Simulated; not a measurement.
# SO2 with PH3: superposition error and deformation, part 3 of 3

Gaussian basis. Earlier steps stand in the parts before.

### Step 25. B97M-V/def2-TZVPPD

The inputs:

free-a/in.yaml

```yaml
crystal:
  periodic: [false, false, false]
  atoms:
    - {symbol: O, position_ang: [0.987819, -0.923051, -2.213483]}
    - {symbol: S, position_ang: [-0.404349, -0.646464, -2.029660]}
    - {symbol: O, position_ang: [-0.896664, 0.660866, -2.340997]}
basis:
  gaussian: {orbitals: "def2-TZVPPD.json"}
hamiltonian: {xc: {name: B97M-V}}
```

free-b/in.yaml

```yaml
crystal:
  periodic: [false, false, false]
  atoms:
    - {symbol: P, position_ang: [-0.100920, -0.025719, 1.155015]}
    - {symbol: H, position_ang: [-0.983514, 0.620433, 2.059925]}
    - {symbol: H, position_ang: [0.830635, 1.045223, 1.178928]}
    - {symbol: H, position_ang: [0.566992, -0.731189, 2.190171]}
basis:
  gaussian: {orbitals: "def2-TZVPPD.json"}
hamiltonian: {xc: {name: B97M-V}}
```

Each run has its own folder and the same command.

The run is started by

```console
dft run in.yaml --threads 4 --pin off --events-out ev --progress --plain --max-ram 9574MiB
```

Output in free-a, shortened:

```text
Functional definition: B97M-V
  name "B97M-V"
  cite "Mardirossian & Head-Gordon, J. Chem. Phys. 142, 074111 (2015) doi:10.1063/1.4907719"
  cite "Becke, J. Chem. Phys. 107, 8554 (1997) doi:10.1063/1.475007"
  cite "Vydrov & Van Voorhis, J. Chem. Phys. 133, 244103 (2010) doi:10.1063/1.3521275"
  # Of w^i u^j: cxij and so on, Table III.
[...]
  gx(w, u) = cx00 + cx01*u + cx02*u^2 + (cx10 + cx11*u)*w
[...]
  gos(w, u) = cos00 + cos01*u + cos03*u^3 + cos10*w + cos32*w^3*u^2
[...]
      + integral(e_c_pw_mod_opposite_spin*gos(b97_w_opposite, b97_u_opposite)) + vv10(b, c)
686 factors; their error is unknown
[...]
mean field -14927.12683753 eV, -548.5617933091 hartree, gradient 1.8e-5 eV, S^2 0.000000; 0 other end points of the search recorded, 0 dependent functions left out
reference -14927.12690212 eV, -548.5617956828 hartree; 16, 16 occupied and 115, 115 virtual orbitals, 686 factors
Total energy: -14927.12690212 eV, -548.5617956828 hartree
```

Log of free-b, shortened:

```text
[... 5 set-up lines as earlier in the session ...]
  # Of w^i u^j: cxij and so on, Table III.
[...]
  gx(w, u) = cx00 + cx01*u + cx02*u^2 + (cx10 + cx11*u)*w
[...]
  gos(w, u) = cos00 + cos01*u + cos03*u^3 + cos10*w + cos32*w^3*u^2
[...]
      + integral(e_c_pw_mod_opposite_spin*gos(b97_w_opposite, b97_u_opposite)) + vv10(b, c)
493 factors; their error is unknown
[...]
mean field -9335.23529361 eV, -343.0635693904 hartree, gradient 3.8e-5 eV, S^2 0.000000; 0 other end points of the search recorded, 0 dependent functions left out
reference -9335.23533614 eV, -343.0635709532 hartree; 9, 9 occupied and 90, 90 virtual orbitals, 493 factors
Total energy: -9335.23533614 eV, -343.0635709532 hartree
```

Wall times: 1.5 s (free-a), 0.9 s (free-b) on 4 threads of Intel Xeon Platinum 8259CL at 2.50GHz, shared host.

### Step 26. HSE06-D4/def2-TZVPPD

The same edit goes into each in.yaml of step 25 (free-a, free-b):

```diff
-hamiltonian: {xc: {name: B97M-V}}
+hamiltonian: {xc: hse06, dispersion: d4}
```

Each run has its own folder and the same command.

The run is started by

```console
dft run in.yaml --threads 4 --pin off --events-out ev --progress --plain --max-ram 9574MiB
```

free-a printed, shortened:

```text
[... 6 set-up lines as earlier in the session ...]
[...]
724 factors; their error is unknown
48 factors; integrals over basis functions are off by at most 9.5e-5 eV
[...]
mean field -14922.75782609 eV, -548.4012351001 hartree, gradient 5.6e-5 eV, S^2 0.000000; 0 other end points of the search recorded, 0 dependent functions left out
reference -14922.75787110 eV, -548.4012367543 hartree; 16, 16 occupied and 115, 115 virtual orbitals, 724 factors
Total energy: -14922.79089210 eV, -548.4024502537 hartree
```

Output in free-b, shortened:

```text
[... 6 set-up lines as earlier in the session ...]
[...]
517 factors; their error is unknown
56 factors; integrals over basis functions are off by at most 3.1e-6 eV
[...]
mean field -9333.76608279 eV, -343.0095768888 hartree, gradient 6.8e-6 eV, S^2 0.000000; 0 other end points of the search recorded, 0 dependent functions left out
reference -9333.76611341 eV, -343.0095780138 hartree; 9, 9 occupied and 90, 90 virtual orbitals, 517 factors
Total energy: -9333.78792006 eV, -343.0103793936 hartree
```

They took 0.8 s (free-a), 0.45 s (free-b) on 4 threads of Intel Xeon Platinum 8259CL at 2.50GHz, shared host.

### Step 27. CCSD(T)/def2-TZVPPD

Each input of step 26 (free-a, free-b) changes in the same lines:

```diff
-hamiltonian: {xc: hse06, dispersion: d4}
+correlation: {method: ccsd_t}
```

One command serves all of them, each in its own folder.

The run is started by

```console
dft run in.yaml --threads 4 --pin off --events-out ev --progress --plain --max-ram 9574MiB
```

free-a printed, shortened:

```text
[... 4 set-up lines as earlier in the session ...]
[...]
803 factors; integrals over basis functions are off by at most 6.7e-4 eV
[...]
mean field -14892.94709792 eV, -547.3057110466 hartree, gradient 3.4e-6 eV, S^2 0.000000; 0 other end points of the search recorded, 0 dependent functions left out
7 core orbitals not correlated: weight in the atoms' cores, before any rotation towards them, 1.000 or more for the frozen orbitals, at most 0.000 for the correlated occupied ones
reference -14892.94709792 eV, -547.3057110466 hartree; 9, 9 occupied and 115, 115 virtual orbitals, 803 factors
second order -17.92273645 eV of doubles, -0.00000000 eV of singles
cycle   1  -16.97412821 eV  change    9.5e-1 eV  update   1.4e-1
[...]
cycle  10  -17.73974348 eV  change    1.8e-5 eV  update   1.2e-5
perturbative correction -0.92705699 eV, -0.0340687161 hartree
Total energy: -14911.61389840 eV, -547.9917033111 hartree
```

Log of free-b, shortened:

```text
[... 4 set-up lines as earlier in the session ...]
[...]
541 factors; integrals over basis functions are off by at most 8.6e-4 eV
[...]
mean field -9319.46177539 eV, -342.4839032875 hartree, gradient 1.8e-6 eV, S^2 0.000000; 0 other end points of the search recorded, 0 dependent functions left out
5 core orbitals not correlated: weight in the atoms' cores, before any rotation towards them, 1.000 or more for the frozen orbitals, at most 0.000 for the correlated occupied ones
reference -9319.46177539 eV, -342.4839032875 hartree; 4, 4 occupied and 90, 90 virtual orbitals, 541 factors
second order -4.66161517 eV of doubles, -0.00000000 eV of singles
cycle   1  -5.21954005 eV  change   -5.6e-1 eV  update   5.8e-2
[...]
cycle   9  -5.43662929 eV  change    2.7e-6 eV  update   3.6e-6
perturbative correction -0.18796321 eV, -0.0069075204 hartree
Total energy: -9325.08636788 eV, -342.6906032492 hartree
```

Wall times: 2.6 s (free-a), 0.75 s (free-b) on 4 threads of Intel Xeon Platinum 8259CL at 2.50GHz, shared host.

### Step 28. The split

| method | interaction with counterpoise (meV) | without | superposition error | deformation | binding energy |
| --- | --- | --- | --- | --- | --- |
| PBE-D4 | -155 | -160 | 4 | 5 | -150 |
| revPBE-D4 | -135 | -140 | 5 | 4 | -131 |
| BLYP-D4 | -133 | -138 | 5 | 1 | -132 |
| r2SCAN-D4 | -130 | -134 | 3 | 5 | -125 |
| B97M-V | -101 | -104 | 2 | 8 | -93 |
| PBE0-D4 | -145 | -148 | 4 | 6 | -138 |
| B3LYP-D4 | -133 | -137 | 4 | 3 | -130 |
| HSE06-D4 | -146 | -149 | 3 | 6 | -139 |
| wB97X-V | -98 | -102 | 3 | 3 | -96 |
| wB97M-V | -93 | -97 | 4 | 6 | -87 |
| B2PLYP | -43 | -51 | 8 | 0 | -43 |
| Hartree-Fock | 7 | 4 | 3 | 1 | 8 |
| MP2 | -58 | -77 | 19 | -1 | -59 |
| CCSD | -37 | -54 | 17 | 3 | -35 |
| CCSD(T) | -49 | -68 | 19 | 1 | -48 |

### Step 29. Summary of results

This closing draws on all 3 parts.

```
            quantity    value
interaction, CCSD(T)  -49 meV
 superposition error   19 meV
         deformation    1 meV
      binding energy  -48 meV
```

In words: In this basis the superposition error is 19 meV for CCSD(T) and 4 meV on average for the plain functionals: correlated methods borrow far more, since they need many more functions to converge. Deformation takes back 2 % of the interaction. The free shapes are PBE0-D4 minima, so other methods can show a small negative deformation energy.
